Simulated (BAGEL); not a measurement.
# C2H3N (isocyanomethane) at HF/3-21G (density fitting with cc-pvqz-jkfit)

Aim: the energy change on altering one bond length of C2H3N (isocyanomethane) at HF/3-21G (density fitting with cc-pvqz-jkfit), from 2 runs. 

The results are computed with BAGEL 1.2.2.

1 further run of the same task is left out (it didn't finish).

**Experimental background.**

NIST CCCBDB quotes, for the gas: dipole moment 3.85 D.

How close the calculation comes is told below.

## (1) The molecule

The species is C2H3N (6 atoms), meant as a singlet with charge 0. SMILES: `[C-]#[N+]C`. The shape is that of a PBE0-D4/def2-TZVP optimisation.

Bond lengths: C1–N2 1.164 Å, N2–C3 1.409 Å, C3–H4 1.091 Å, C3–H5 1.091 Å, C3–H6 1.091 Å. Angles: C1–N2–C3 180.0°, N2–C3–H4 109.9°, N2–C3–H5 109.9°, N2–C3–H6 109.9°, H4–C3–H5 109.1°, H4–C3–H6 109.1°, H5–C3–H6 109.1°.

## (2) A single-point energy at HF/3-21G (density fitting with cc-pvqz-jkfit)

The input, input.json:

```json
{ "bagel" : [

{
  "title" : "molecule",
  "basis" : "3-21g",
  "df_basis" : "cc-pvqz-jkfit",
  "angstrom" : true,
  "geometry" : [
    { "atom" : "C", "xyz" : [    0.799440,   -1.723200,    0.884040 ] },
    { "atom" : "N", "xyz" : [    0.355210,   -0.765800,    0.392860 ] },
    { "atom" : "C", "xyz" : [   -0.182520,    0.393390,   -0.201820 ] },
    { "atom" : "H", "xyz" : [   -1.130780,    0.156250,   -0.686030 ] },
    { "atom" : "H", "xyz" : [    0.510850,    0.783150,   -0.948300 ] },
    { "atom" : "H", "xyz" : [   -0.352210,    1.156210,    0.559240 ] }
  ]
},
{ "title" : "hf" },
{ "title" : "print", "file" : "orbitals.molden", "orbitals" : true }

]}
```

Command:

```sh
$ BAGEL_NUM_THREADS=1 BAGEL input.json > input.out
```

What it wrote:

```text
* using 1 threads per process

  ===============================================================
  ===============================================================

  *** Geometry ***

  { "atom" : "C", "xyz" : [      1.510723,     -3.256376,      1.670593 ] },
  { "atom" : "N", "xyz" : [      0.671250,     -1.447152,      0.742398 ] },
  { "atom" : "C", "xyz" : [     -0.344913,      0.743399,     -0.381385 ] },
  { "atom" : "H", "xyz" : [     -2.136865,      0.295270,     -1.296409 ] },
  { "atom" : "H", "xyz" : [      0.965367,      1.479939,     -1.792027 ] },
  { "atom" : "H", "xyz" : [     -0.665580,      2.184920,      1.056810 ] },

  Number of auxiliary basis functions:      471

  Since a DF basis is specified, we compute 2- and 3-index integrals:
    o Being stored without compression. Storage requirement is 0.004 GB

  Number of basis functions:       33
  Number of electrons      :       22

    * METHOD: MOLECULE                             0.14

  *** RHF ***

  === Nuclear Repulsion ===
    60.3515969150

      * DIIS with orbital gradients will be used.

  === RHF iteration (3-21g) ===
      0       -131.11460347          0.02052733           0.01
      1       -131.15056562          0.00970930           0.01
      2       -131.15713635          0.00408247           0.01
      3       -131.15851841          0.00043518           0.01
      4       -131.15855543          0.00013125           0.01
      5       -131.15855913          0.00003027           0.01
      6       -131.15855926          0.00000798           0.01
      7       -131.15855926          0.00000155           0.01
      8       -131.15855927          0.00000033           0.01
      9       -131.15855927          0.00000019           0.01
     10       -131.15855927          0.00000004           0.01
     11       -131.15855927          0.00000001           0.01
    * SCF iteration converged.

    * Permanent dipole moment:
           (    0.523171,    -1.127779,     0.578570) a.u.

    * METHOD: HF                                   0.18

    * METHOD: PRINT                                0.00

  ===============================================================
```

Wall time 0.44 s (1 thread of Arm Neoverse V1, shared host); peak memory 0.084 GiB.

## (3) The distorted shape, same level

The input, job.json:

```json
{ "bagel" : [

{
  "title" : "molecule",
  "basis" : "3-21g",
  "df_basis" : "cc-pvqz-jkfit",
  "angstrom" : "true",
  "geometry" : [
    { "atom" : "C", "xyz" : [       1.083946,      -1.652051,       1.029317 ] },
    { "atom" : "N", "xyz" : [       0.639716,      -0.694651,       0.538137 ] },
    { "atom" : "C", "xyz" : [       0.101986,       0.464539,      -0.056543 ] },
    { "atom" : "H", "xyz" : [      -1.130780,       0.156250,      -0.686030 ] },
    { "atom" : "H", "xyz" : [       0.795356,       0.854299,      -0.803023 ] },
    { "atom" : "H", "xyz" : [      -0.067704,       1.227359,       0.704517 ] }
  ]
},

{
  "title" : "hf"
},

{
  "title" : "print",
  "file" : "orbitals.molden",
  "orbitals" : "true"
}

]}
```

Command:

```sh
$ BAGEL_NUM_THREADS=1 BAGEL job.json > job.out
```

What it wrote:

```text
* using 1 threads per process

  ===============================================================
  ===============================================================

  *** Geometry ***

  { "atom" : "C", "xyz" : [      2.048361,     -3.121924,      1.945127 ] },
  { "atom" : "N", "xyz" : [      1.208888,     -1.312700,      1.016932 ] },
  { "atom" : "C", "xyz" : [      0.192726,      0.877851,     -0.106851 ] },
  { "atom" : "H", "xyz" : [     -2.136865,      0.295270,     -1.296409 ] },
  { "atom" : "H", "xyz" : [      1.503005,      1.614391,     -1.517494 ] },
  { "atom" : "H", "xyz" : [     -0.127942,      2.319372,      1.331344 ] },

  Number of auxiliary basis functions:      471

  Since a DF basis is specified, we compute 2- and 3-index integrals:
    o Being stored without compression. Storage requirement is 0.004 GB

  Number of basis functions:       33
  Number of electrons      :       22

    * METHOD: MOLECULE                             0.15

  *** RHF ***

  === Nuclear Repulsion ===
    59.3316343111

      * DIIS with orbital gradients will be used.

  === RHF iteration (3-21g) ===
      0       -131.07210193          0.02028995           0.01
      1       -131.10869731          0.00951824           0.01
      2       -131.11506677          0.00400573           0.01
      3       -131.11640021          0.00053894           0.01
      4       -131.11644473          0.00013972           0.01
      5       -131.11644869          0.00003784           0.01
      6       -131.11644891          0.00001037           0.01
      7       -131.11644893          0.00000288           0.01
      8       -131.11644893          0.00000126           0.01
      9       -131.11644893          0.00000081           0.01
     10       -131.11644893          0.00000037           0.01
     11       -131.11644893          0.00000008           0.01
     12       -131.11644893          0.00000002           0.01
     13       -131.11644893          0.00000000           0.01
    * SCF iteration converged.

    * Permanent dipole moment:
           (    0.433582,    -1.113952,     0.523860) a.u.

    * METHOD: HF                                   0.20

    * METHOD: PRINT                                0.00

  ===============================================================
```

It took 0.46 s on 1 thread of Arm Neoverse V1, shared host; peak memory 0.084 GiB.

## (4) What came out

Level: HF/3-21G (density fitting with cc-pvqz-jkfit).

| quantity | value |
| --- | --- |
| first shape: total energy | -131.15856 Eh |
| first shape: dipole moment | 3.49 D |
| first shape: HOMO energy | -12.44 eV |
| first shape: LUMO energy | 5.79 eV |
| first shape: HOMO–LUMO gap | 18.23 eV |
| distorted shape: total energy | -131.11645 Eh |
| distorted shape: dipole moment | 3.32 D |
| distorted shape: HOMO energy | -12.09 eV |
| distorted shape: LUMO energy | 4.50 eV |
| distorted shape: HOMO–LUMO gap | 16.59 eV |
| energy change with the C3–H4 bond stretched from 1.091 to 1.418 Å | 1.146 eV |

With the C3–H4 bond stretched from 1.091 to 1.418 Å the energy rises by 1.15 eV (26 kcal/mol). The first shape isn't relaxed at this level, so the change isn't measured from a minimum. Experiment gives 3.85 D for the dipole moment (NIST CCCBDB), so the computed value is 0.36 D (9 %) too low.
